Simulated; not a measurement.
# N₂H₄ (triplet): one geometry, many settings at distance N1–H4 along a hydrogen transfer = 1.320 Å

Aim: run N₂H₄ (triplet) at one geometry under a spread of methods and options, and see what each costs and gives.

The runs use an electronic-structure code, Gaussian basis; the settings change from run to run.

2 further runs of the same task are left out: 1 that didn't finish, 1 set aside as unsound or not needed.

### 1 The geometry

The geometry derives from fragments relaxed apart (PBE0/def2-TZVP) and kept rigid, so it is no stationary point. A hydrogen atom is moved between rigid fragments.

6 atoms, charge 0, spin multiplicity 3.

Atoms are counted from 1 here; the program's logs count them from 0.

Bond lengths: N1–H2 1.012 Å, N1–H3 1.012 Å, N1–H4 1.320 Å, H4–N5 1.040 Å, N5–H6 1.040 Å. Angles: H2–N1–H3 107.1°, H2–N1–H4 107.1°, H3–N1–H4 107.1°, N1–H4–N5 180.0°, H4–N5–H6 105.0°.

### 2 CCSDT(Q) on ROHF/STO-3G

in.yaml reads:

```yaml
crystal:
  periodic: [false, false, false]
  atoms:
    - {symbol: N, position_ang: [-1.137051, 0.013798, -0.027687]}
    - {symbol: H, position_ang: [-1.434330, 0.981632, -0.027687]}
    - {symbol: H, position_ang: [-1.434330, -0.388500, 0.852572]}
    - {symbol: H, position_ang: [0.182949, 0.013798, -0.027687]}
    - {symbol: N, position_ang: [1.222949, 0.013798, -0.027687]}
    - {symbol: H, position_ang: [1.492031, -0.990428, -0.027687]}
basis:
  gaussian: {orbitals: STO-3G}
magnetization: {spin_polarized: false, initial_magnetization: 2}
correlation: {method: ccsdt_q, electrons: valence}
```

On the command line:

```console
> dft run in.yaml --threads 1 --pin off --events-out ev --progress --plain --max-ram 2393MiB
```

What it wrote, shortened:

```text
Functional definition: HF
  name "HF"
  cite "Fock, Z. Phys. 61, 126 (1930) doi:10.1007/BF01340294"
  parent pbe
[...]
222 factors; integrals over basis functions are off by at most 2.7e-8 eV
[...]
mean field -2983.27784522 eV, -109.6334386736 hartree, gradient 1.5e-6 eV, S^2 2.000000; 1 other end points of the search recorded, 0 dependent functions left out
determinant -2983.27784522 eV, -109.6334386736 hartree, with singles and doubles -2986.16181767 eV, -109.7394227062 hartree
determinant -2980.81485368 eV, -109.5429254039 hartree, with singles and doubles -2983.36900884 eV, -109.6367888747 hartree
2 core orbitals not correlated: weight in the atoms' cores, before any rotation towards them, 1.000 or more for the frozen orbitals, at most 0.000 for the correlated occupied ones
reference -2983.27784522 eV, -109.6334386736 hartree; 8, 6 occupied and 4, 6 virtual orbitals, 222 factors
second order -1.87356672 eV of doubles, -0.10963250 eV of singles
cycle   1  -2.52166044 eV  change   -5.3e-1 eV  update   6.2e-2
[...]
cycle  20  -2.90164879 eV  change   -4.8e-7 eV  update   3.5e-7
perturbative correction -0.00115384 eV, -0.0000424027 hartree
Total energy: -2986.18064785 eV, -109.7401147026 hartree
```

Wall time 0.57 s (1 thread of Intel Xeon 6975P-C, shared host).

From the report: correlation -2.9028 eV; T1 0.031; largest double amplitude 0.06.

### 3 MRCISD+Q(4,7)/6-31G

Changes to in.yaml since step 2:

```diff
@@ -10,4 +10,4 @@
 basis:
-  gaussian: {orbitals: STO-3G}
+  gaussian: {orbitals: 6-31G}
 magnetization: {spin_polarized: false, initial_magnetization: 2}
-correlation: {method: ccsdt_q, electrons: valence}
+correlation: {method: fic_mrcisd_q, electrons: valence, active_space: {window: {electrons: 4, orbitals: 7}}}
```

Same command.

What it wrote, shortened:

```text
Functional definition: HF
  name "HF"
  cite "Fock, Z. Phys. 61, 126 (1930) doi:10.1007/BF01340294"
  parent pbe
[...]
392 factors; integrals over basis functions are off by at most 2.8e-4 eV
[...]
mean field -3021.08005907 eV, -111.0226444093 hartree, gradient 1.4e-6 eV, S^2 2.000000; 3 other end points of the search recorded, 0 dependent functions left out
reference -3021.08005907 eV, -111.0226444093 hartree; 10, 8 occupied and 16, 18 virtual orbitals, 392 factors
state -3022.01535034 eV, -111.0570157296 hartree
contracted CI cycle   1: correlation 0.00000000 eV, 0.0000000000 hartree, residual 1.90e1 eV
contracted CI cycle   2: correlation -4.50204142 eV, -0.1654469706 hartree, residual 3.46e0 eV
contracted CI cycle   3: correlation -4.69554164 eV, -0.1725579726 hartree, residual 8.30e-1 eV
contracted CI cycle   4: correlation -4.70743308 eV, -0.1729949747 hartree, residual 2.39e-1 eV
[...]
contracted CI cycle   6: correlation -4.71508738 eV, -0.1732762652 hartree, residual 1.30e-1 eV
contracted CI cycle   7: correlation -4.71545013 eV, -0.1732895960 hartree, residual 5.46e-2 eV
contracted CI cycle   8: correlation -4.71551837 eV, -0.1732921038 hartree, residual 2.78e-2 eV
contracted CI cycle   9: correlation -4.71553633 eV, -0.1732927637 hartree, residual 1.50e-2 eV
contracted CI cycle  10: correlation -4.71554078 eV, -0.1732929273 hartree, residual 6.96e-3 eV
contracted CI cycle  11: correlation -4.71554174 eV, -0.1732929625 hartree, residual 3.01e-3 eV
contracted CI cycle  12: correlation -4.71554196 eV, -0.1732929708 hartree, residual 1.64e-3 eV
state -3021.99050289 eV, -111.0561026023 hartree; corrected -3027.06913511 eV, -111.2427388943 hartree
state -3021.99050289 eV, -111.0561026023 hartree; corrected -3027.06913511 eV, -111.2427388943 hartree
WARN: the results are in doubt because another end's mean lies 0.025 eV lower, and its corrected mean 0.007 eV higher
Total energy: -3027.06913511 eV, -111.2427388943 hartree
In doubt: another end's mean lies 0.025 eV lower, and its corrected mean 0.007 eV higher
```

Wall time 2.2 s (1 thread of Intel Xeon 6975P-C, shared host).

From the report: 441 determinants; active occupations 1.97, 1.00, 1.00, 0.03, 0.00, 0.00, 0.00. The program marks this result as in doubt; its last lines say why.

### 4 BCCD(T) on ROHF/def2-mTZVP

Changes to in.yaml since step 3:

```diff
@@ -10,4 +10,4 @@
 basis:
-  gaussian: {orbitals: 6-31G}
+  gaussian: {orbitals: def2-mTZVP}
 magnetization: {spin_polarized: false, initial_magnetization: 2}
-correlation: {method: fic_mrcisd_q, electrons: valence, active_space: {window: {electrons: 4, orbitals: 7}}}
+correlation: {method: bccd_t, electrons: outside_noble_gas, diis_vectors: 12}
```

Launched as before.

What it wrote, shortened:

```text
Functional definition: HF
  name "HF"
  cite "Fock, Z. Phys. 61, 126 (1930) doi:10.1007/BF01340294"
  parent pbe
[...]
454 factors; integrals over basis functions are off by at most 1.2e-3 eV
[...]
mean field -3023.31226929 eV, -111.1046766217 hartree, gradient 2.6e-6 eV, S^2 2.000000; 3 other end points of the search recorded, 0 dependent functions left out
[...]
determinant -3023.31226929 eV, -111.1046766217 hartree, with singles and doubles -3032.74329221 eV, -111.4512603215 hartree
determinant -3021.34659075 eV, -111.0324392677 hartree, with singles and doubles -3030.68183665 eV, -111.3755032268 hartree
2 core orbitals not correlated: weight in the atoms' cores, before any rotation towards them, 1.000 or more for the frozen orbitals, at most 0.000 for the correlated occupied ones
reference -3023.31226929 eV, -111.1046766217 hartree; 8, 6 occupied and 40, 42 virtual orbitals, 454 factors
second order -8.29459961 eV of doubles, -0.19215832 eV of singles
cycle   1  -9.42558885 eV  change    5.4e-3 eV  update   1.5e-2
[...]
cycle  12  -9.42537354 eV  change   -1.9e-6 eV  update   1.2e-5
perturbative correction -0.25326935 eV, -0.0093074768 hartree
Total energy: -3032.99091218 eV, -111.4603601874 hartree
```

It took 2.4 s on 1 thread of Intel Xeon 6975P-C, shared host.

From the report: correlation -9.6786 eV; largest double amplitude 0.04.

### 5 CASSCF(8,7)/STO-3G

Changes to in.yaml since step 4:

```diff
@@ -10,4 +10,5 @@
 basis:
-  gaussian: {orbitals: def2-mTZVP}
+  gaussian: {orbitals: STO-3G}
 magnetization: {spin_polarized: false, initial_magnetization: 2}
-correlation: {method: bccd_t, electrons: outside_noble_gas, diis_vectors: 12}
+correlation: {active_space: {window: {electrons: 8, orbitals: 7}, states: [{multiplicity: 3, weights: [1, 1, 0.5]}]}}
+output: {forces: true}
```

Launched as before.

What it wrote, shortened:

```text
Functional definition: HF
  name "HF"
  cite "Fock, Z. Phys. 61, 126 (1930) doi:10.1007/BF01340294"
  parent pbe
[...]
222 factors; integrals over basis functions are off by at most 2.7e-8 eV
[...]
mean field -2983.27784522 eV, -109.6334386736 hartree, gradient 1.5e-6 eV, S^2 2.000000; 0 other end points of the search recorded, 0 dependent functions left out
reference -2983.27784522 eV, -109.6334386736 hartree; 10, 8 occupied and 4, 6 virtual orbitals, 222 factors
state -2984.14801535 eV, -109.6654168361 hartree
state -2981.85484873 eV, -109.5811445171 hartree
state -2981.35074887 eV, -109.5626191887 hartree
[...]
Total energy: -2982.67129541 eV, -109.6111483790 hartree
Atom 0 at    -1.137051     0.013798    -0.027687 Å, force    -1.688353    -1.637254    -0.257905 eV/Å
Atom 1 at    -1.434330     0.981632    -0.027687 Å, force    -0.884836     2.526759    -0.418644 eV/Å
Atom 2 at    -1.434330    -0.388500     0.852572 Å, force    -0.678058    -0.870674     1.073468 eV/Å
Atom 3 at     0.182949     0.013798    -0.027687 Å, force    -1.603640     0.279038    -0.532161 eV/Å
Atom 4 at     1.222949     0.013798    -0.027687 Å, force     4.491949     0.152195     0.205558 eV/Å
Atom 5 at     1.492031    -0.990428    -0.027687 Å, force     0.362938    -0.450064    -0.070316 eV/Å
Dipole moment:    -0.493525    -0.088228     0.228110 e Å
```

It took 3.1 s on 1 thread of Intel Xeon 6975P-C, shared host.

From the report: 1,225 determinants; active occupations (of the averaged states) 1.98, 1.89, 1.50, 1.39, 1.20, 0.02, 0.01.

### 6 All runs side by side

 † marks a result that the program doubts.

```
                                      level         correlated  functions  energy (eV)    time
                    CCSDT(Q) on ROHF/STO-3G            valence         14   -2986.1806  0.57 s
                      MRCISD+Q(4,7)/6-31G †            valence         26   -3027.0691   2.2 s
                 BCCD(T) on ROHF/def2-mTZVP  outside noble gas         50   -3032.9909   2.4 s
CASSCF(8,7)/STO-3G (mean of several states)                            14   -2982.6713   3.1 s
```

### 7 Outcome

| quantity | value |
| --- | --- |
| runs | 4 |
| quickest | CCSDT(Q) on ROHF/STO-3G, 0.57 s |
| slowest | CASSCF(8,7)/STO-3G (mean of several states), 3.1 s |

What this shows: Total energies in different bases, with other cores or another treatment of relativity can't be set against each other. CASSCF(8,7)/STO-3G (mean of several states) took 5 times as long as CCSDT(Q) on ROHF/STO-3G; the jobs differ in more than the method.
